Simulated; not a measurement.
# SiNH₂ (doublet): correlated methods under varied settings

What do other methods and options give for SiNH₂ (doublet) at this geometry, and how long do they take?

Computed with an electronic-structure code, Gaussian basis. Level: the settings change from run to run.

25 further runs of the same task are left out: 10 for a known fault of the program, 6 that didn't finish, 9 set aside as unsound or not needed.

### Step 1. What is computed

The geometry is a PBE0/def2-TZVP stationary point (not a proven minimum).

4 atoms, charge 0, spin multiplicity 2.

Atoms are counted from 1 here; the program's logs count them from 0.

Bond lengths: Si1–N2 1.594 Å, Si1–H3 1.515 Å, N2–H4 1.008 Å. Angles: N2–Si1–H3 110.1°, Si1–N2–H4 134.1°.

### Step 2. MP2 on ROHF/cc-pVDZ

Input file in.yaml:

```yaml
crystal:
  periodic: [false, false, false]
  atoms:
    - {symbol: Si, position_ang: [0.000000, -0.122073, 0.533276]}
    - {symbol: N, position_ang: [0.000000, 0.188076, -1.030483]}
    - {symbol: H, position_ang: [0.000000, 1.172580, 1.320024]}
    - {symbol: H, position_ang: [0.000000, -0.384678, -1.859409]}
basis:
  gaussian: {orbitals: cc-pVDZ}
magnetization: {spin_polarized: false, initial_magnetization: 1}
correlation: {method: mp2, electrons: outside_noble_gas}
output: {forces: true}
```

The run is started by

```console
$ dft run in.yaml --threads 1 --pin off --events-out ev --progress --plain --max-ram 2393MiB
```

The log of the run:

```text
Functional definition: HF
  name "HF"
  cite "Fock, Z. Phys. 61, 126 (1930) doi:10.1007/BF01340294"
  parent pbe
  exchange = exact_x
  correlation = 0
407 factors; integrals over basis functions are off by at most 1.3e-3 eV
mean field evaluation 1: about -9369.5592 eV, gradient 3.6e1 eV
mean field evaluation 2: about -9369.5622 eV, gradient 3.6e1 eV
mean field evaluation 4: about -9373.0516 eV, gradient 4.1e0 eV
mean field evaluation 8: about -9373.0968 eV, gradient 1.2e0 eV
mean field evaluation 16: about -9373.1385 eV, gradient 6.9e-3 eV
mean field evaluation 32: about -9371.7731 eV, gradient 1.5e-6 eV
mean field evaluation 64: about -9371.7731 eV, gradient 4.8e-5 eV
mean field -9373.13848760 eV, -344.4564860777 hartree, gradient 8.2e-6 eV, S^2 0.750000; 7 other end points of the search recorded, 0 dependent functions left out
mean field evaluation 96: about -9373.4157 eV, gradient 1.3e-1 eV
mean field evaluation 128: about -9372.0422 eV, gradient 1.2e0 eV
6 core orbitals not correlated: weight in the atoms' cores, before any rotation towards them, 1.000 or more for the frozen orbitals, at most 0.000 for the correlated occupied ones
reference -9373.13848760 eV, -344.4564860777 hartree; 6, 5 occupied and 30, 31 virtual orbitals, 407 factors
second order -7.16473724 eV of doubles, -0.08565308 eV of singles
the calculation of the forces begins
Total energy: -9380.38887791 eV, -344.7229330074 hartree
Atom 0 at     0.000000    -0.122073     0.533276 Å, force    -0.000000    -0.636043     2.108914 eV/Å
Atom 1 at     0.000000     0.188076    -1.030483 Å, force     0.000000     0.786404    -1.506262 eV/Å
Atom 2 at     0.000000     1.172580     1.320024 Å, force     0.000000     0.138486    -0.077551 eV/Å
Atom 3 at     0.000000    -0.384678    -1.859409 Å, force     0.000000    -0.288847    -0.525102 eV/Å
Dipole moment:    -0.000000    -0.119772    -0.044327 e Å
```

It took 1.5 s on 1 thread of Arm Neoverse V1, shared host.

### Step 3. HF/cc-pVDZ

in.yaml, as its differences from that of step 2:

```diff
@@ -10,3 +10,3 @@
 magnetization: {spin_polarized: false, initial_magnetization: 1}
-correlation: {method: mp2, electrons: outside_noble_gas}
-output: {forces: true}
+hamiltonian: {xc: hf}
+output: {orbitals: {seedname: orbitals}}
```

Same command.

The log of the run:

```text
Functional definition: HF
  name "HF"
  cite "Fock, Z. Phys. 61, 126 (1930) doi:10.1007/BF01340294"
  parent pbe
  exchange = exact_x
  correlation = 0
407 factors; integrals over basis functions are off by at most 1.3e-3 eV
mean field evaluation 1: about -9369.5592 eV, gradient 3.6e1 eV
mean field evaluation 2: about -9369.5622 eV, gradient 3.6e1 eV
mean field evaluation 4: about -9373.0516 eV, gradient 4.1e0 eV
mean field evaluation 8: about -9373.0968 eV, gradient 1.2e0 eV
mean field evaluation 16: about -9373.1385 eV, gradient 6.9e-3 eV
mean field evaluation 32: about -9368.8445 eV, gradient 1.5e1 eV
mean field evaluation 64: about -9369.5107 eV, gradient 8.1e0 eV
mean field evaluation 96: about -9373.1385 eV, gradient 4.4e-3 eV
mean field -9373.13848760 eV, -344.4564860777 hartree, gradient 3.2e-5 eV, S^2 0.750000; 1 other end points of the search recorded, 0 dependent functions left out
reference -9373.13848760 eV, -344.4564860777 hartree; 12, 11 occupied and 30, 31 virtual orbitals, 407 factors
Total energy: -9373.13848760 eV, -344.4564860777 hartree
```

Wall time 0.42 s (1 thread of Arm Neoverse V1, shared host).

### Step 4. NEVPT2(3,2)/cc-pVDZ

in.yaml, as its differences from that of step 3:

```diff
@@ -10,3 +10,3 @@
 magnetization: {spin_polarized: false, initial_magnetization: 1}
-hamiltonian: {xc: hf}
-output: {orbitals: {seedname: orbitals}}
+correlation: {method: sc_nevpt2, electrons: outside_noble_gas, active_space: {window: {electrons: 3, orbitals: 2}}}
+scf: {lower_state_search: off}
```

The command is unchanged.

The log of the run (excerpt; [...] marks lines left out):

```text
Functional definition: HF
  name "HF"
  cite "Fock, Z. Phys. 61, 126 (1930) doi:10.1007/BF01340294"
  parent pbe
[...]
407 factors; integrals over basis functions are off by at most 1.3e-3 eV
[...]
mean field -9373.13848760 eV, -344.4564860777 hartree, gradient 8.2e-6 eV, S^2 0.750000; 0 other end points of the search recorded, 0 dependent functions left out
reference -9373.13848760 eV, -344.4564860777 hartree; 12, 11 occupied and 30, 31 virtual orbitals, 407 factors
state -9373.13848760 eV, -344.4564860777 hartree
state -9373.13848760 eV, -344.4564860777 hartree; corrected -9380.36169146 eV, -344.7219339238 hartree
WARN: 1 active orbitals are nearly empty or full. The corrections depend on them more than the energy does, and are more stable in an active space without them
Total energy: -9380.36169146 eV, -344.7219339238 hartree
Checks for a lower state left out: stability, starts, cluster_reference, orbital_swaps, neighbouring_geometries, increment
```

It took 0.39 s on 1 thread of Arm Neoverse V1, shared host.

From the report: 1 determinant; active occupations 2.00, 1.00. The report marks this result as in doubt.

### Step 5. CISD/STO-3G

in.yaml, as its differences from that of step 4:

```diff
@@ -8,5 +8,4 @@
 basis:
-  gaussian: {orbitals: cc-pVDZ}
+  gaussian: {orbitals: STO-3G}
 magnetization: {spin_polarized: false, initial_magnetization: 1}
-correlation: {method: sc_nevpt2, electrons: outside_noble_gas, active_space: {window: {electrons: 3, orbitals: 2}}}
-scf: {lower_state_search: off}
+correlation: {active_space: {ras: {orbitals: [5, 1, 4], electrons: 11, max_holes: 2, max_particles: 2}, fixed_orbitals: true}}
```

Same command.

The log of the run:

```text
Functional definition: HF
  name "HF"
  cite "Fock, Z. Phys. 61, 126 (1930) doi:10.1007/BF01340294"
  parent pbe
  exchange = exact_x
  correlation = 0
184 factors; integrals over basis functions are off by at most 2.9e-5 eV
mean field evaluation 1: about -9259.1381 eV, gradient 2.5e1 eV
mean field evaluation 2: about -9259.1636 eV, gradient 2.5e1 eV
mean field evaluation 4: about -9261.9782 eV, gradient 2.3e0 eV
mean field evaluation 8: about -9262.3977 eV, gradient 3.1e-1 eV
mean field evaluation 16: about -9262.3980 eV, gradient 1.7e-6 eV
mean field evaluation 32: about -9261.6941 eV, gradient 2.1e0 eV
mean field -9262.39801993 eV, -340.3868489535 hartree, gradient 1.8e-6 eV, S^2 0.750000; 5 other end points of the search recorded, 0 dependent functions left out
reference -9262.39801993 eV, -340.3868489535 hartree; 12, 11 occupied and 4, 5 virtual orbitals, 184 factors
state -9265.42172331 eV, -340.4979680034 hartree
Total energy: -9265.42172331 eV, -340.4979680034 hartree
```

Run time: 0.21 s. Hardware: 1 thread of Arm Neoverse V1, shared host.

From the report: 626 determinants.

### Step 6. HF/def2-mTZVP

Input file in.yaml:

```yaml
crystal:
  periodic: [false, false, false]
  atoms:
    - {symbol: Si, position_ang: [0.000000, -0.122073, 0.533276]}
    - {symbol: N, position_ang: [0.000000, 0.188076, -1.030483]}
    - {symbol: H, position_ang: [0.000000, 1.172580, 1.320024]}
    - {symbol: H, position_ang: [0.000000, -0.384678, -1.859409]}
basis:
  gaussian: {orbitals: def2-mTZVP, fitting: {mean_field: def2-universal-jkfit}}
magnetization: {spin_polarized: true, initial_magnetization: 1}
hamiltonian: {xc: hf}
scf: {lower_state_search: light}
output: {orbitals: {seedname: orbitals}}
```

Launched as before.

The log of the run:

```text
Functional definition: HF
  name "HF"
  cite "Fock, Z. Phys. 61, 126 (1930) doi:10.1007/BF01340294"
  parent pbe
  exchange = exact_x
  correlation = 0
241 factors; integrals over basis functions are off by at most 6.9e-1 eV
mean field evaluation 1: about -9369.5413 eV, gradient 3.0e1 eV
mean field evaluation 2: about -9369.9720 eV, gradient 2.9e1 eV
mean field evaluation 4: about -9373.8306 eV, gradient 9.1e-1 eV
mean field evaluation 8: about -9373.8808 eV, gradient 3.3e-1 eV
mean field evaluation 16: about -9368.1571 eV, gradient 1.6e1 eV
mean field evaluation 32: about -9373.7463 eV, gradient 7.5e-1 eV
mean field evaluation 64: about -9373.8988 eV, gradient 2.8e-1 eV
mean field evaluation 96: about -9369.5576 eV, gradient 1.0e1 eV
mean field evaluation 128: about -9373.9123 eV, gradient 3.8e-3 eV
mean field -9373.91232446 eV, -344.4849240578 hartree, gradient 1.5e-5 eV, S^2 0.823923; 3 other end points of the search recorded, 0 dependent functions left out
reference -9373.91232446 eV, -344.4849240578 hartree; 12, 11 occupied and 35, 36 virtual orbitals, 241 factors
Total energy: -9373.91232446 eV, -344.4849240578 hartree
```

Wall time 0.93 s (1 thread of Arm Neoverse V1, shared host).

From the report: ⟨S²⟩ of the determinant 0.824 (pure doublet: 0.75).

### Step 7. CCSD(T) on UHF/STO-3G

in.yaml, as its differences from that of step 6:

```diff
@@ -8,6 +8,4 @@
 basis:
-  gaussian: {orbitals: def2-mTZVP, fitting: {mean_field: def2-universal-jkfit}}
+  gaussian: {orbitals: STO-3G}
 magnetization: {spin_polarized: true, initial_magnetization: 1}
-hamiltonian: {xc: hf}
-scf: {lower_state_search: light}
-output: {orbitals: {seedname: orbitals}}
+correlation: {method: ccsd_t, electrons: valence}
```

Launched as before.

The log of the run (excerpt; [...] marks lines left out):

```text
Functional definition: HF
  name "HF"
  cite "Fock, Z. Phys. 61, 126 (1930) doi:10.1007/BF01340294"
  parent pbe
[...]
184 factors; integrals over basis functions are off by at most 2.9e-5 eV
[...]
mean field -9262.51741504 eV, -340.3912366429 hartree, gradient 2.4e-6 eV, S^2 0.782376; 9 other end points of the search recorded, 0 dependent functions left out
determinant -9262.51741504 eV, -340.3912366429 hartree, with singles and doubles -9265.70613724 eV, -340.5084200223 hartree
determinant -9262.06526090 eV, -340.3746202848 hartree, with singles and doubles -9265.81677358 eV, -340.5124858331 hartree
determinant -9261.99476727 eV, -340.3720296917 hartree, with singles and doubles -9265.75905880 eV, -340.5103648537 hartree
determinant -9260.97933847 eV, -340.3347133716 hartree, with singles and doubles -9263.09191314 eV, -340.4123490588 hartree
determinant -9259.22953774 eV, -340.2704093808 hartree, with singles and doubles -9262.08526426 eV, -340.3753553948 hartree
determinant -9262.51741504 eV, -340.3912366429 hartree, with singles and doubles -9265.71173327 eV, -340.5086256728 hartree
determinant -9262.06526090 eV, -340.3746202848 hartree, with singles and doubles -9265.82123910 eV, -340.5126499379 hartree
determinant -9261.99476727 eV, -340.3720296917 hartree, with singles and doubles -9265.76214806 eV, -340.5104783819 hartree
6 core orbitals not correlated: weight in the atoms' cores, before any rotation towards them, 1.000 or more for the frozen orbitals, at most 0.000 for the correlated occupied ones
reference -9262.51741504 eV, -340.3912366429 hartree; 6, 5 occupied and 4, 5 virtual orbitals, 184 factors
second order -2.08445953 eV of doubles, -0.00000000 eV of singles
cycle   1  -3.19432024 eV  change   -2.0e-6 eV  update   3.3e-6
perturbative correction -0.12820580 eV, -0.0047114763 hartree
Total energy: -9265.83994108 eV, -340.5133372227 hartree
```

Wall time 0.69 s (1 thread of Arm Neoverse V1, shared host).

From the report: ⟨S²⟩ of the determinant 0.782 (pure doublet: 0.75); correlation -3.3225 eV; T1 0.076; largest double amplitude 0.17.

### Step 8. BCCD(T) on ROHF/cc-pVDZ

in.yaml, as its differences from that of step 7:

```diff
@@ -8,4 +8,6 @@
 basis:
-  gaussian: {orbitals: STO-3G}
-magnetization: {spin_polarized: true, initial_magnetization: 1}
-correlation: {method: ccsd_t, electrons: valence}
+  gaussian: {orbitals: cc-pVDZ}
+magnetization: {spin_polarized: false, initial_magnetization: 1}
+correlation: {method: bccd_t, electrons: outside_noble_gas}
+scf: {omitted_lower_state_checks: [cluster_reference]}
+output: {forces: true}
```

Launched as before.

The log of the run (excerpt; [...] marks lines left out):

```text
Functional definition: HF
  name "HF"
  cite "Fock, Z. Phys. 61, 126 (1930) doi:10.1007/BF01340294"
  parent pbe
[...]
407 factors; integrals over basis functions are off by at most 1.3e-3 eV
[...]
mean field -9373.13848760 eV, -344.4564860777 hartree, gradient 8.2e-6 eV, S^2 0.750000; 7 other end points of the search recorded, 0 dependent functions left out
6 core orbitals not correlated: weight in the atoms' cores, before any rotation towards them, 1.000 or more for the frozen orbitals, at most 0.000 for the correlated occupied ones
reference -9373.13848760 eV, -344.4564860777 hartree; 6, 5 occupied and 30, 31 virtual orbitals, 407 factors
second order -7.16473724 eV of doubles, -0.08565308 eV of singles
cycle   1  -7.29302243 eV  change   -3.9e-2 eV  update   1.2e-1
[...]
cycle  19  -7.69679933 eV  change    5.4e-8 eV  update   4.0e-7
perturbative correction -0.35406594 eV, -0.0130116833 hartree
[...]
Total energy: -9381.18935286 eV, -344.7523499191 hartree
Atom 0 at     0.000000    -0.122073     0.533276 Å, force     0.000000    -0.443079     1.622265 eV/Å
Atom 1 at     0.000000     0.188076    -1.030483 Å, force     0.000000     0.704307    -1.248936 eV/Å
Atom 2 at     0.000000     1.172580     1.320024 Å, force    -0.000000     0.099462     0.082983 eV/Å
Atom 3 at     0.000000    -0.384678    -1.859409 Å, force    -0.000000    -0.360691    -0.456311 eV/Å
Dipole moment:     0.000000    -0.194052     0.042049 e Å
Checks for a lower state left out: cluster_reference
```

It took 4.3 s on 1 thread of Arm Neoverse V1, shared host.

From the report: correlation -8.0509 eV; largest double amplitude 0.09.

### Step 9. NEVPT4(SD)(1,2)/6-31G

in.yaml, as its differences from that of step 8:

```diff
@@ -8,6 +8,4 @@
 basis:
-  gaussian: {orbitals: cc-pVDZ}
+  gaussian: {orbitals: 6-31G}
 magnetization: {spin_polarized: false, initial_magnetization: 1}
-correlation: {method: bccd_t, electrons: outside_noble_gas}
-scf: {omitted_lower_state_checks: [cluster_reference]}
-output: {forces: true}
+correlation: {method: fic_nevpt4_sd, electrons: outside_noble_gas, active_space: {window: {electrons: 1, orbitals: 2}}}
```

Same command.

The log of the run (excerpt; [...] marks lines left out):

```text
Functional definition: HF
  name "HF"
  cite "Fock, Z. Phys. 61, 126 (1930) doi:10.1007/BF01340294"
  parent pbe
[...]
336 factors; integrals over basis functions are off by at most 2.6e-4 eV
[...]
mean field -9370.98016399 eV, -344.3771691481 hartree, gradient 3.6e-6 eV, S^2 0.750000; 8 other end points of the search recorded, 0 dependent functions left out
reference -9370.98016399 eV, -344.3771691481 hartree; 12, 11 occupied and 14, 15 virtual orbitals, 336 factors
state -9370.98016399 eV, -344.3771691481 hartree
state -9370.98016399 eV, -344.3771691481 hartree; corrected -9375.68917842 eV, -344.5502222365 hartree
WARN: 1 active orbitals are nearly empty or full. The corrections depend on them more than the energy does, and are more stable in an active space without them
Total energy: -9375.68917842 eV, -344.5502222365 hartree
```

Wall time 0.72 s (1 thread of Arm Neoverse V1, shared host).

From the report: 1 determinant; active occupations 1.00, 0.00. The report marks this result as in doubt.

### Step 10. CASSCF(7,7)/cc-pVDZ

in.yaml, as its differences from that of step 9:

```diff
@@ -8,4 +8,4 @@
 basis:
-  gaussian: {orbitals: 6-31G}
+  gaussian: {orbitals: cc-pVDZ, fitting: {mean_field: def2-universal-jkfit}, point_charges: [{charge: -1.00, position_ang: [3.726, 0.850, -0.829]}]}
 magnetization: {spin_polarized: false, initial_magnetization: 1}
-correlation: {method: fic_nevpt4_sd, electrons: outside_noble_gas, active_space: {window: {electrons: 1, orbitals: 2}}}
+correlation: {active_space: {window: {electrons: 7, orbitals: 7}}}
```

Launched as before.

The log of the run:

```text
Functional definition: HF
  name "HF"
  cite "Fock, Z. Phys. 61, 126 (1930) doi:10.1007/BF01340294"
  parent pbe
  exchange = exact_x
  correlation = 0
241 factors; integrals over basis functions are off by at most 3.7e-1 eV
mean field evaluation 1: about -9369.6849 eV, gradient 3.5e1 eV
mean field evaluation 2: about -9368.1194 eV, gradient 4.2e1 eV
mean field evaluation 4: about -9373.0955 eV, gradient 7.7e-1 eV
mean field evaluation 8: about -9373.1015 eV, gradient 1.2e-1 eV
mean field evaluation 16: about -9373.1823 eV, gradient 2.5e-6 eV
mean field evaluation 32: about -9373.0660 eV, gradient 5.7e-1 eV
mean field -9373.18233457 eV, -344.4580974242 hartree, gradient 2.5e-6 eV, S^2 0.750000; 6 other end points of the search recorded, 0 dependent functions left out
reference -9373.18233457 eV, -344.4580974242 hartree; 12, 11 occupied and 30, 31 virtual orbitals, 241 factors
state -9375.83666023 eV, -344.5556420932 hartree
Total energy: -9375.83666023 eV, -344.5556420932 hartree
```

It took 4.8 s on 1 thread of Arm Neoverse V1, shared host.

From the report: 1,225 determinants; active occupations 1.98, 1.96, 1.94, 1.01, 0.07, 0.03, 0.02.

### Step 11. The runs in one table

Where basis and cores are those of an earlier UCCSDT(Q)/cc-pVDZ run (-9381.2639 eV), and the state is the same kind, the miss against it is given. † marks a result that the program doubts.

| level | correlated | functions | energy (eV) | from UCCSDT(Q) (meV) | time |
| --- | --- | --- | --- | --- | --- |
| MP2 on ROHF/cc-pVDZ | outside noble gas | 42 | -9380.3889 | 875.0 | 1.5 s |
| HF/cc-pVDZ |  | 42 | -9373.1385 | 8125.4 | 0.42 s |
| NEVPT2(3,2)/cc-pVDZ † | outside noble gas | 42 | -9380.3617 | 902.2 | 0.39 s |
| CISD/STO-3G | outside noble gas | 16 | -9265.4217 |  | 0.21 s |
| HF/def2-mTZVP |  | 47 | -9373.9123 |  | 0.93 s |
| CCSD(T) on UHF/STO-3G | valence | 16 | -9265.8399 |  | 0.69 s |
| BCCD(T) on ROHF/cc-pVDZ | outside noble gas | 42 | -9381.1894 | 74.5 | 4.3 s |
| NEVPT4(SD)(1,2)/6-31G † | outside noble gas | 26 | -9375.6892 |  | 0.72 s |
| CASSCF(7,7)/cc-pVDZ (beside a point charge) |  | 42 | -9375.8367 |  | 4.8 s |

### Step 12. What came out

| quantity | value |
| --- | --- |
| runs | 9 |
| quickest | CISD/STO-3G, 0.21 s |
| slowest | CASSCF(7,7)/cc-pVDZ (beside a point charge), 4.8 s |

In words: Total energies in different bases, with other cores or another treatment of relativity can't be set against each other. CASSCF(7,7)/cc-pVDZ (beside a point charge) took 23 times as long as CISD/STO-3G; the jobs differ in more than the method. Among the correlated runs with a miss given, it spans +75 to +902 meV. Hartree-Fock, CASSCF and CASCI lack dynamic correlation by design.
